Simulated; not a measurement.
# B(CO)H3 (CH₃BO): Born-Oppenheimer dynamics

What does B(CO)H3 (CH₃BO) do in its first 10 fs at constant energy, with the temperature set to 1000 K?

Program: an electronic-structure code, Gaussian basis. Level of theory: r2SCAN/def2-SVP with D3(BJ) dispersion. These are calculated values, not measurements.

**1. The geometry**

The structure was relaxed beforehand with PBE-D4 in a triple-zeta def2 set.

6 atoms, charge 0, spin multiplicity 1.

Atoms are counted from 1 here; the program's logs count them from 0.

Bond lengths: B1–C2 1.504 Å, B1–H4 1.217 Å, B1–H5 1.216 Å, B1–H6 1.217 Å, C2–O3 1.143 Å. Angles: C2–B1–H4 104.9°, C2–B1–H5 105.8°, C2–B1–H6 105.0°, H4–B1–H5 113.4°, H4–B1–H6 113.2°, H5–B1–H6 113.4°, B1–C2–O3 179.3°.

**2. The run**

in.yaml

```yaml
crystal:
  periodic: [false, false, false]
  atoms:
    - {symbol: B, position_ang: [-0.011265, 0.002286, -0.532075]}
    - {symbol: C, position_ang: [0.013277, 0.006073, 0.972075]}
    - {symbol: O, position_ang: [0.039568, -0.001786, 2.115214]}
    - {symbol: H, position_ang: [1.159442, 0.003378, -0.863954]}
    - {symbol: H, position_ang: [-0.606124, 1.011610, -0.856624]}
    - {symbol: H, position_ang: [-0.594898, -1.021551, -0.834637]}
basis:
  gaussian: {orbitals: def2-SVP}
hamiltonian: {xc: {name: r2SCAN}, dispersion: d3bj}
md: {timestep: 0.5 fs, n_steps: 20, ensemble: nve, temperature: 1000, initial_velocities: maxwell_boltzmann, seed: 369}
scf: {omitted_lower_state_checks: [starts]}
```

Command:

```
> dft run in.yaml --threads 2 --pin off --events-out ev --progress --plain --max-ram 4352MiB
```

The log of the run:

```text
Warning: the engine holds no damping parameters fitted to this dispersion correction and functional, so the run takes those fitted to r2scan beside the three-body term, which d3bj leaves out (hamiltonian.dispersion, under Limitations)
Functional definition: r2SCAN
  name "r2SCAN"
  cite "Furness, Kaplan, Ning, Perdew & Sun, J. Phys. Chem. Lett. 11, 8208 (2020) doi:10.1021/acs.jpclett.0c02405"
  cite "Furness, Kaplan, Ning, Perdew & Sun, J. Phys. Chem. Lett. 11, 9248 (2020) doi:10.1021/acs.jpclett.0c03077"
  parent r2scan
  parameter k0 = 0.174
  parameter k1 = 0.065
  parameter a1 = 4.9479
  exchange = r2scan_x(k0 = k0, k1 = k1, a1 = a1)
  correlation = r2scan_c
these checks for a lower state are left out or cut short: starts
629 factors; their error is unknown
mean field evaluation 1: about -3800.4019 eV, gradient 3.3e1 eV
mean field evaluation 2: about -3799.7546 eV, gradient 3.6e1 eV
mean field evaluation 4: about -3803.5444 eV, gradient 3.0e0 eV
mean field evaluation 8: about -3803.5674 eV, gradient 1.8e-1 eV
mean field evaluation 16: about -3803.5504 eV, gradient 8.4e-5 eV
mean field -3803.55037229 eV, -139.7778980427 hartree, gradient 8.4e-5 eV, S^2 0.000000; 0 other end points of the search recorded, 0 dependent functions left out
the calculation of the forces begins
reference -3803.55037918 eV, -139.7778982958 hartree; 11, 11 occupied and 46, 46 virtual orbitals, 629 factors
md step     0: t =     0.00 fs  T =  1000.0 K  F+E_penalty+E_count = -3803.56880947 eV  E_kin = 0.517040 eV  conserved = -3803.05176947 eV  (24 SCF iters)
these checks for a lower state are left out or cut short: starts, cluster_reference, orbital_swaps, neighbouring_geometries, increment
629 factors; their error is unknown
mean field -3803.54603316 eV, -139.7777385825 hartree, gradient 1.5e-5 eV, S^2 0.000000; 0 other end points of the search recorded, 0 dependent functions left out
the calculation of the forces begins
reference -3803.54604005 eV, -139.7777388356 hartree; 11, 11 occupied and 46, 46 virtual orbitals, 629 factors
md step     1: t =     0.50 fs  T =   991.6 K  F+E_penalty+E_count = -3803.56446124 eV  E_kin = 0.512719 eV  conserved = -3803.05174259 eV  (29 SCF iters)
these checks for a lower state are left out or cut short: starts, cluster_reference, orbital_swaps, neighbouring_geometries, increment
629 factors; their error is unknown
mean field -3803.53536687 eV, -139.7773466038 hartree, gradient 1.5e-5 eV, S^2 0.000000; 0 other end points of the search recorded, 0 dependent functions left out
the calculation of the forces begins
reference -3803.53537376 eV, -139.7773468569 hartree; 11, 11 occupied and 46, 46 virtual orbitals, 629 factors
md step     2: t =     1.00 fs  T =   971.1 K  F+E_penalty+E_count = -3803.55378714 eV  E_kin = 0.502087 eV  conserved = -3803.05170061 eV  (29 SCF iters)
these checks for a lower state are left out or cut short: starts, cluster_reference, orbital_swaps, neighbouring_geometries, increment
629 factors; their error is unknown
mean field evaluation 32: about -3803.5303 eV, gradient 1.7e-3 eV
mean field -3803.51903791 eV, -139.7767465254 hartree, gradient 1.5e-5 eV, S^2 0.000000; 0 other end points of the search recorded, 0 dependent functions left out
the calculation of the forces begins
reference -3803.51904480 eV, -139.7767467786 hartree; 11, 11 occupied and 46, 46 virtual orbitals, 629 factors
md step     3: t =     1.50 fs  T =   939.6 K  F+E_penalty+E_count = -3803.53745168 eV  E_kin = 0.485802 eV  conserved = -3803.05165010 eV  (29 SCF iters)
these checks for a lower state are left out or cut short: starts, cluster_reference, orbital_swaps, neighbouring_geometries, increment
629 factors; their error is unknown
mean field -3803.49785688 eV, -139.7759681370 hartree, gradient 1.5e-5 eV, S^2 0.000000; 0 other end points of the search recorded, 0 dependent functions left out
the calculation of the forces begins
reference -3803.49786378 eV, -139.7759683904 hartree; 11, 11 occupied and 46, 46 virtual orbitals, 629 factors
md step     4: t =     2.00 fs  T =   898.7 K  F+E_penalty+E_count = -3803.51626549 eV  E_kin = 0.464667 eV  conserved = -3803.05159839 eV  (29 SCF iters)
these checks for a lower state are left out or cut short: starts, cluster_reference, orbital_swaps, neighbouring_geometries, increment
629 factors; their error is unknown
mean field -3803.47266673 eV, -139.7750424158 hartree, gradient 1.5e-5 eV, S^2 0.000000; 0 other end points of the search recorded, 0 dependent functions left out
the calculation of the forces begins
reference -3803.47267362 eV, -139.7750426693 hartree; 11, 11 occupied and 46, 46 virtual orbitals, 629 factors
md step     5: t =     2.50 fs  T =   850.1 K  F+E_penalty+E_count = -3803.49107154 eV  E_kin = 0.439520 eV  conserved = -3803.05155119 eV  (28 SCF iters)
these checks for a lower state are left out or cut short: starts, cluster_reference, orbital_swaps, neighbouring_geometries, increment
629 factors; their error is unknown
mean field -3803.44425042 eV, -139.7739981357 hartree, gradient 1.5e-5 eV, S^2 0.000000; 0 other end points of the search recorded, 0 dependent functions left out
the calculation of the forces begins
reference -3803.44425732 eV, -139.7739983894 hartree; 11, 11 occupied and 46, 46 virtual orbitals, 629 factors
md step     6: t =     3.00 fs  T =   795.2 K  F+E_penalty+E_count = -3803.46265287 eV  E_kin = 0.411142 eV  conserved = -3803.05151131 eV  (29 SCF iters)
these checks for a lower state are left out or cut short: starts, cluster_reference, orbital_swaps, neighbouring_geometries, increment
629 factors; their error is unknown
mean field evaluation 64: about -3803.4133 eV, gradient 1.5e-5 eV
mean field -3803.41328287 eV, -139.7728600995 hartree, gradient 1.5e-5 eV, S^2 0.000000; 0 other end points of the search recorded, 0 dependent functions left out
the calculation of the forces begins
reference -3803.41328978 eV, -139.7728603534 hartree; 11, 11 occupied and 46, 46 virtual orbitals, 629 factors
md step     7: t =     3.50 fs  T =   735.4 K  F+E_penalty+E_count = -3803.43168440 eV  E_kin = 0.380206 eV  conserved = -3803.05147821 eV  (29 SCF iters)
these checks for a lower state are left out or cut short: starts, cluster_reference, orbital_swaps, neighbouring_geometries, increment
629 factors; their error is unknown
mean field -3803.38033387 eV, -139.7716492459 hartree, gradient 1.5e-5 eV, S^2 0.000000; 0 other end points of the search recorded, 0 dependent functions left out
the calculation of the forces begins
reference -3803.38034079 eV, -139.7716495001 hartree; 11, 11 occupied and 46, 46 virtual orbitals, 629 factors
md step     8: t =     4.00 fs  T =   671.7 K  F+E_penalty+E_count = -3803.39873592 eV  E_kin = 0.347287 eV  conserved = -3803.05144869 eV  (29 SCF iters)
these checks for a lower state are left out or cut short: starts, cluster_reference, orbital_swaps, neighbouring_geometries, increment
629 factors; their error is unknown
mean field -3803.34591231 eV, -139.7703842769 hartree, gradient 1.5e-5 eV, S^2 0.000000; 0 other end points of the search recorded, 0 dependent functions left out
the calculation of the forces begins
reference -3803.34591923 eV, -139.7703845314 hartree; 11, 11 occupied and 46, 46 virtual orbitals, 629 factors
md step     9: t =     4.50 fs  T =   605.2 K  F+E_penalty+E_count = -3803.36431628 eV  E_kin = 0.312898 eV  conserved = -3803.05141864 eV  (29 SCF iters)
these checks for a lower state are left out or cut short: starts, cluster_reference, orbital_swaps, neighbouring_geometries, increment
629 factors; their error is unknown
mean field -3803.31052847 eV, -139.7690839449 hartree, gradient 1.5e-5 eV, S^2 0.000000; 0 other end points of the search recorded, 0 dependent functions left out
the calculation of the forces begins
reference -3803.31053541 eV, -139.7690841997 hartree; 11, 11 occupied and 46, 46 virtual orbitals, 629 factors
md step    10: t =     5.00 fs  T =   536.8 K  F+E_penalty+E_count = -3803.32893564 eV  E_kin = 0.277551 eV  conserved = -3803.05138425 eV  (29 SCF iters)
these checks for a lower state are left out or cut short: starts, cluster_reference, orbital_swaps, neighbouring_geometries, increment
629 factors; their error is unknown
mean field -3803.27475135 eV, -139.7677691598 hartree, gradient 1.5e-5 eV, S^2 0.000000; 0 other end points of the search recorded, 0 dependent functions left out
the calculation of the forces begins
reference -3803.27475829 eV, -139.7677694149 hartree; 11, 11 occupied and 46, 46 virtual orbitals, 629 factors
md step    11: t =     5.50 fs  T =   467.7 K  F+E_penalty+E_count = -3803.29316279 eV  E_kin = 0.241819 eV  conserved = -3803.05134338 eV  (29 SCF iters)
these checks for a lower state are left out or cut short: starts, cluster_reference, orbital_swaps, neighbouring_geometries, increment
629 factors; their error is unknown
mean field evaluation 96: about -3803.2392 eV, gradient 7.3e-2 eV
mean field -3803.23924296 eV, -139.7664642506 hartree, gradient 1.5e-5 eV, S^2 0.000000; 0 other end points of the search recorded, 0 dependent functions left out
the calculation of the forces begins
reference -3803.23924991 eV, -139.7664645060 hartree; 11, 11 occupied and 46, 46 virtual orbitals, 629 factors
md step    12: t =     6.00 fs  T =   399.1 K  F+E_penalty+E_count = -3803.25765941 eV  E_kin = 0.206363 eV  conserved = -3803.05129596 eV  (29 SCF iters)
these checks for a lower state are left out or cut short: starts, cluster_reference, orbital_swaps, neighbouring_geometries, increment
629 factors; their error is unknown
mean field -3803.20476213 eV, -139.7651971035 hartree, gradient 1.5e-5 eV, S^2 0.000000; 0 other end points of the search recorded, 0 dependent functions left out
the calculation of the forces begins
reference -3803.20476909 eV, -139.7651973592 hartree; 11, 11 occupied and 46, 46 virtual orbitals, 629 factors
md step    13: t =     6.50 fs  T =   332.5 K  F+E_penalty+E_count = -3803.22318384 eV  E_kin = 0.171940 eV  conserved = -3803.05124342 eV  (29 SCF iters)
these checks for a lower state are left out or cut short: starts, cluster_reference, orbital_swaps, neighbouring_geometries, increment
629 factors; their error is unknown
mean field -3803.17214172 eV, -139.7639983254 hartree, gradient 1.4e-5 eV, S^2 0.000000; 0 other end points of the search recorded, 0 dependent functions left out
the calculation of the forces begins
reference -3803.17214868 eV, -139.7639985813 hartree; 11, 11 occupied and 46, 46 virtual orbitals, 629 factors
md step    14: t =     7.00 fs  T =   269.6 K  F+E_penalty+E_count = -3803.19056829 eV  E_kin = 0.139379 eV  conserved = -3803.05118885 eV  (29 SCF iters)
these checks for a lower state are left out or cut short: starts, cluster_reference, orbital_swaps, neighbouring_geometries, increment
629 factors; their error is unknown
mean field -3803.14224585 eV, -139.7628996725 hartree, gradient 1.4e-5 eV, S^2 0.000000; 0 other end points of the search recorded, 0 dependent functions left out
the calculation of the forces begins
reference -3803.14225281 eV, -139.7628999285 hartree; 11, 11 occupied and 46, 46 virtual orbitals, 629 factors
md step    15: t =     7.50 fs  T =   211.9 K  F+E_penalty+E_count = -3803.16067619 eV  E_kin = 0.109541 eV  conserved = -3803.05113552 eV  (29 SCF iters)
these checks for a lower state are left out or cut short: starts, cluster_reference, orbital_swaps, neighbouring_geometries, increment
629 factors; their error is unknown
mean field evaluation 128: about -3803.1159 eV, gradient 1.4e-5 eV
mean field -3803.11592061 eV, -139.7619322380 hartree, gradient 1.4e-5 eV, S^2 0.000000; 0 other end points of the search recorded, 0 dependent functions left out
the calculation of the forces begins
reference -3803.11592758 eV, -139.7619324940 hartree; 11, 11 occupied and 46, 46 virtual orbitals, 629 factors
these checks for a lower state are left out or cut short: starts
629 factors; their error is unknown
mean field -3803.11592061 eV, -139.7619322380 hartree, gradient 1.4e-5 eV, S^2 0.000000; 0 other end points of the search recorded, 0 dependent functions left out
the calculation of the forces begins
reference -3803.11592758 eV, -139.7619324940 hartree; 11, 11 occupied and 46, 46 virtual orbitals, 629 factors
md step    16: t =     8.00 fs  T =   161.0 K  F+E_penalty+E_count = -3803.13435289 eV  E_kin = 0.083266 eV  conserved = -3803.05108651 eV  (12 SCF iters)
these checks for a lower state are left out or cut short: starts, cluster_reference, orbital_swaps, neighbouring_geometries, increment
629 factors; their error is unknown
mean field -3803.09394544 eV, -139.7611246653 hartree, gradient 1.4e-5 eV, S^2 0.000000; 0 other end points of the search recorded, 0 dependent functions left out
the calculation of the forces begins
reference -3803.09395241 eV, -139.7611249214 hartree; 11, 11 occupied and 46, 46 virtual orbitals, 629 factors
md step    17: t =     8.50 fs  T =   118.6 K  F+E_penalty+E_count = -3803.11237721 eV  E_kin = 0.061333 eV  conserved = -3803.05104457 eV  (29 SCF iters)
these checks for a lower state are left out or cut short: starts, cluster_reference, orbital_swaps, neighbouring_geometries, increment
629 factors; their error is unknown
mean field -3803.07698861 eV, -139.7605015134 hartree, gradient 1.4e-5 eV, S^2 0.000000; 0 other end points of the search recorded, 0 dependent functions left out
the calculation of the forces begins
reference -3803.07699558 eV, -139.7605017694 hartree; 11, 11 occupied and 46, 46 virtual orbitals, 629 factors
md step    18: t =     9.00 fs  T =    85.9 K  F+E_penalty+E_count = -3803.09541706 eV  E_kin = 0.044405 eV  conserved = -3803.05101225 eV  (29 SCF iters)
these checks for a lower state are left out or cut short: starts, cluster_reference, orbital_swaps, neighbouring_geometries, increment
629 factors; their error is unknown
mean field -3803.06556634 eV, -139.7600817525 hartree, gradient 1.4e-5 eV, S^2 0.000000; 0 other end points of the search recorded, 0 dependent functions left out
the calculation of the forces begins
reference -3803.06557331 eV, -139.7600820086 hartree; 11, 11 occupied and 46, 46 virtual orbitals, 629 factors
md step    19: t =     9.50 fs  T =    63.8 K  F+E_penalty+E_count = -3803.08398862 eV  E_kin = 0.032997 eV  conserved = -3803.05099183 eV  (29 SCF iters)
these checks for a lower state are left out or cut short: starts, cluster_reference, orbital_swaps, neighbouring_geometries, increment
629 factors; their error is unknown
mean field -3803.06000453 eV, -139.7598773599 hartree, gradient 1.4e-5 eV, S^2 0.000000; 0 other end points of the search recorded, 0 dependent functions left out
the calculation of the forces begins
reference -3803.06001150 eV, -139.7598776158 hartree; 11, 11 occupied and 46, 46 virtual orbitals, 629 factors
these checks for a lower state are left out or cut short: starts
629 factors; their error is unknown
mean field evaluation 160: about -3803.0600 eV, gradient 1.4e-5 eV
mean field -3803.06000453 eV, -139.7598773599 hartree, gradient 1.4e-5 eV, S^2 0.000000; 0 other end points of the search recorded, 0 dependent functions left out
the calculation of the forces begins
reference -3803.06001150 eV, -139.7598776158 hartree; 11, 11 occupied and 46, 46 virtual orbitals, 629 factors
md step    20: t =    10.00 fs  T =    53.1 K  F+E_penalty+E_count = -3803.07841817 eV  E_kin = 0.027433 eV  conserved = -3803.05098551 eV  (12 SCF iters)
Total energy: -3803.07842513 eV, -139.7605543044 hartree
Atom 0 at     0.080043    -0.016100    -0.567137 Å, force    -2.970514     0.417252     1.028354 eV/Å
Atom 1 at    -0.064988    -0.007231     0.998264 Å, force     2.556853     0.036449    -1.434701 eV/Å
Atom 2 at     0.057912     0.007008     2.132057 Å, force    -0.949139     0.000711     0.056271 eV/Å
Atom 3 at     1.071723     0.131260    -1.228374 Å, force     0.516147    -0.314452     0.547978 eV/Å
Atom 4 at    -0.673757     0.975604    -0.739562 Å, force     0.245112    -0.126094     0.025643 eV/Å
Atom 5 at    -0.777326    -0.897307    -0.790646 Å, force     0.601542    -0.013866    -0.223544 eV/Å
Dipole moment:    -0.023451     0.006242     0.267444 e Å
Checks for a lower state left out: starts
```

Wall time 21 s (2 threads of AMD EPYC 7R43, shared host).

**3. Frames and traces**

Step by step, with energies from the first frame:

| time (fs) | T (K) | potential (meV) | conserved (meV) | B1–C2 (Å) |
| --- | --- | --- | --- | --- |
| 0.0 | 1000 | 0.0 | 0.00 | 1.504 |
| 0.5 | 992 | 4.3 | 0.03 | 1.507 |
| 1.0 | 971 | 15.0 | 0.07 | 1.510 |
| 1.5 | 940 | 31.4 | 0.12 | 1.513 |
| 2.0 | 899 | 52.5 | 0.17 | 1.517 |
| 2.5 | 850 | 77.7 | 0.22 | 1.521 |
| 3.0 | 795 | 106.2 | 0.26 | 1.525 |
| 3.5 | 735 | 137.1 | 0.29 | 1.529 |
| 4.0 | 672 | 170.1 | 0.32 | 1.533 |
| 4.5 | 605 | 204.5 | 0.35 | 1.537 |
| 5.0 | 537 | 239.9 | 0.39 | 1.542 |
| 5.5 | 468 | 275.6 | 0.43 | 1.546 |
| 6.0 | 399 | 311.1 | 0.47 | 1.550 |
| 6.5 | 333 | 345.6 | 0.53 | 1.554 |
| 7.0 | 270 | 378.2 | 0.58 | 1.558 |
| 7.5 | 212 | 408.1 | 0.63 | 1.562 |
| 8.0 | 161 | 434.5 | 0.68 | 1.565 |
| 8.5 | 119 | 456.4 | 0.72 | 1.567 |
| 9.0 | 86 | 473.4 | 0.76 | 1.570 |
| 9.5 | 64 | 484.8 | 0.78 | 1.571 |
| 10.0 | 53 | 490.4 | 0.78 | 1.572 |

Positions (Å) and forces (eV/Å) at 10.0 fs:

```xyz
6

B     0.080   -0.016   -0.567   -2.971    0.417    1.028
C    -0.065   -0.007    0.998    2.557    0.036   -1.435
O     0.058    0.007    2.132   -0.949    0.001    0.056
H     1.072    0.131   -1.228    0.516   -0.314    0.548
H    -0.674    0.976   -0.740    0.245   -0.126    0.026
H    -0.777   -0.897   -0.791    0.602   -0.014   -0.224
```

**4. Outcome**

| quantity | value |
| --- | --- |
| length | 20 steps of 0.5 fs |
| temperature, first and last frame | 1000, 53 K |
| temperature, second half | mean 245 K, from 53 to 537 K |
| swing of the potential | 490 meV |
| largest change of the conserved energy | 0.78 meV |
| range of B1–C2 | 1.504 to 1.572 Å |

What this shows: The conserved energy moves by 0.78 meV, 0.2 % of the potential's swing, so the step is short enough for this stretch. B1–C2 swings most, by 0.07 Å; no bond breaks. A run of 10 fs gives no averages.
